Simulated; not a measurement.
# C₂H (doublet): correlated methods under varied settings at angle C2–C1–H3 = 180.0°

What do other methods and options give for C₂H (doublet) at this geometry, and how long do they take?

The runs use an electronic-structure code, Gaussian basis; the settings change from run to run.

16 further runs of the same task are left out: 12 that didn't finish, 4 set aside as unsound or not needed.

**1. The geometry**

The geometry derives from a PBE0/def2-TZVP stationary point (not a proven minimum). One angle is set to the value named; bond lengths are kept.

3 atoms, charge 0, spin multiplicity 2.

Atoms are counted from 1 here; the program's logs count them from 0.

Bond lengths: C1–C2 1.200 Å, C1–H3 1.066 Å. Angles: C2–C1–H3 180.0°.

As a file:

```
C     0.0000    0.0000    0.0447
C     0.0000    0.0000   -1.1555
H     0.0000    0.0000    1.1107
```

**2. MP2 on ROHF/6-31G**

Contents of in.yaml:

```yaml
crystal:
  periodic: [false, false, false]
  atoms:
    - {symbol: C, position_ang: [0.000000, 0.000000, 0.044733]}
    - {symbol: C, position_ang: [0.000000, 0.000000, -1.155483]}
    - {symbol: H, position_ang: [0.000000, 0.000000, 1.110750]}
basis:
  gaussian: {orbitals: 6-31G}
magnetization: {spin_polarized: false, initial_magnetization: 1}
correlation: {method: mp2, electrons: outside_noble_gas}
```

Launch:

```bash
dft run in.yaml --threads 1 --pin off --events-out ev --progress --plain --max-ram 2393MiB
```

The program printed:

```text
Functional definition: HF
  name "HF"
  cite "Fock, Z. Phys. 61, 126 (1930) doi:10.1007/BF01340294"
  parent pbe
  exchange = exact_x
  correlation = 0
286 factors; integrals over basis functions are off by at most 2.5e-4 eV
mean field evaluation 1: about -2069.6267 eV, gradient 1.4e1 eV
mean field evaluation 2: about -2069.6372 eV, gradient 1.4e1 eV
mean field evaluation 4: about -2070.9483 eV, gradient 3.1e0 eV
mean field evaluation 8: about -2070.9896 eV, gradient 3.7e-2 eV
mean field evaluation 16: about -2070.5365 eV, gradient 6.0e-2 eV
mean field -2070.98964917 eV, -76.1074658398 hartree, gradient 2.0e-6 eV, S^2 0.750000; 6 other end points of the search recorded, 0 dependent functions left out
mean field evaluation 32: about -2069.6736 eV, gradient 1.1e1 eV
mean field evaluation 64: about -2070.5725 eV, gradient 5.0e-2 eV
2 core orbitals not correlated: weight in the atoms' cores, before any rotation towards them, 1.000 or more for the frozen orbitals, at most 0.000 for the correlated occupied ones
reference -2070.98964917 eV, -76.1074658398 hartree; 5, 4 occupied and 13, 14 virtual orbitals, 286 factors
second order -4.50259803 eV of doubles, -0.04915427 eV of singles
Total energy: -2075.54140147 eV, -76.2747396515 hartree
```

Run time: 0.36 s. Hardware: 1 thread of Intel Xeon Platinum 8259CL at 2.50GHz, shared host.

**3. CISD/cc-pVTZ-DK**

in.yaml: that of step 2 with these lines changed.

```diff
@@ -7,4 +7,5 @@
 basis:
-  gaussian: {orbitals: 6-31G}
+  gaussian: {orbitals: cc-pVTZ-DK, fitting: {mean_field: def2-universal-jkfit}}
 magnetization: {spin_polarized: false, initial_magnetization: 1}
-correlation: {method: mp2, electrons: outside_noble_gas}
+hamiltonian: {pseudopotentials: {relativity: scalar}}
+correlation: {active_space: {ras: {orbitals: [4, 1, 67], electrons: 9, max_holes: 2, max_particles: 2}, fixed_orbitals: true}}
```

Same command.

The program printed:

```text
Functional definition: HF
  name "HF"
  cite "Fock, Z. Phys. 61, 126 (1930) doi:10.1007/BF01340294"
  parent pbe
  exchange = exact_x
  correlation = 0
168 factors; integrals over basis functions are off by at most 8.8e-1 eV
mean field evaluation 1: about -2071.5532 eV, gradient 1.9e1 eV
mean field evaluation 2: about -2072.9849 eV, gradient 8.0e0 eV
mean field evaluation 4: about -2073.2725 eV, gradient 1.3e0 eV
mean field evaluation 8: about -2071.2328 eV, gradient 2.6e1 eV
mean field evaluation 16: about -2073.2724 eV, gradient 2.9e-1 eV
mean field -2073.27811612 eV, -76.1915654491 hartree, gradient 1.1e-6 eV, S^2 0.750000; 6 other end points of the search recorded, 0 dependent functions left out
reference -2073.27811612 eV, -76.1915654491 hartree; 7, 6 occupied and 67, 68 virtual orbitals, 168 factors
state -2080.64161965 eV, -76.4621692126 hartree
Total energy: -2080.64161965 eV, -76.4621692126 hartree
Relativity: scalar
```

It took 8 s on 1 thread of Intel Xeon Platinum 8259CL at 2.50GHz, shared host.

From the report: 49,479 determinants.

**4. CCSDT(Q)/B/6-31G**

Contents of in.yaml:

```yaml
crystal:
  periodic: [false, false, false]
  atoms:
    - {symbol: C, position_ang: [0.000000, 0.000000, 0.044733]}
    - {symbol: C, position_ang: [0.000000, 0.000000, -1.155483]}
    - {symbol: H, position_ang: [0.000000, 0.000000, 1.110750]}
basis:
  gaussian: {orbitals: 6-31G}
magnetization: {spin_polarized: false, initial_magnetization: 1}
hamiltonian: {xc: {name: r2SCAN}, pseudopotentials: {relativity: scalar}}
correlation: {method: ccsdt_q_b, electrons: outside_noble_gas, diis_vectors: 4}
```

The command is unchanged.

The program printed (excerpt; [...] marks lines left out):

```text
Functional definition: r2SCAN
  name "r2SCAN"
  cite "Furness, Kaplan, Ning, Perdew & Sun, J. Phys. Chem. Lett. 11, 8208 (2020) doi:10.1021/acs.jpclett.0c02405"
  cite "Furness, Kaplan, Ning, Perdew & Sun, J. Phys. Chem. Lett. 11, 9248 (2020) doi:10.1021/acs.jpclett.0c03077"
  parent r2scan
[...]
445 factors; integrals over basis functions are off by at most 4.0e-8 eV
[...]
mean field -2083.45485639 eV, -76.5655537559 hartree, gradient 9.6e-7 eV, S^2 0.750000; 4 other end points of the search recorded, 0 dependent functions left out
[...]
2 core orbitals not correlated: weight in the atoms' cores, before any rotation towards them, 1.000 or more for the frozen orbitals, at most 0.000 for the correlated occupied ones
reference -2071.60686514 eV, -76.1301481085 hartree; 5, 4 occupied and 13, 14 virtual orbitals, 445 factors
second order -4.68436036 eV of doubles, -0.15759687 eV of singles
cycle   1  -4.76275385 eV  change    7.6e-2 eV  update   8.5e-2
[...]
cycle  20  -5.35969738 eV  change    2.6e-7 eV  update   5.6e-7
perturbative correction -0.03075282 eV, -0.0011301453 hartree
Total energy: -2076.99731534 eV, -76.3282434995 hartree
Relativity: scalar
```

It took 7 s on 1 thread of Intel Xeon Platinum 8259CL at 2.50GHz, shared host.

From the report: correlation -5.3905 eV; T1 0.028; largest double amplitude 0.12. The orbitals are Kohn-Sham ones, so correlation energy and T1 don't compare with those on Hartree-Fock orbitals.

**5. All runs side by side**

Where basis and cores are those of an earlier FCI/6-31G run (-2076.2493 eV), and the state is the same kind, the miss against it is given.

| level | correlated | functions | energy (eV) | from FCI (meV) | time |
| --- | --- | --- | --- | --- | --- |
| MP2 on ROHF/6-31G | outside noble gas | 20 | -2075.5414 | 707.9 | 0.36 s |
| CISD/cc-pVTZ-DK (relativity set) | outside noble gas | 74 | -2080.6416 |  | 8 s |
| CCSDT(Q)/B/6-31G (on r2SCAN orbitals, relativity set) | outside noble gas | 20 | -2076.9973 |  | 7 s |

**6. Summary of results**

```
quantity                                  value
    runs                                      3
quickest              MP2 on ROHF/6-31G, 0.36 s
 slowest  CISD/cc-pVTZ-DK (relativity set), 8 s
```

**Reading.** Total energies in different bases, with other cores or another treatment of relativity can't be set against each other. CISD/cc-pVTZ-DK (relativity set) took 22 times as long as MP2 on ROHF/6-31G; the jobs differ in more than the method.
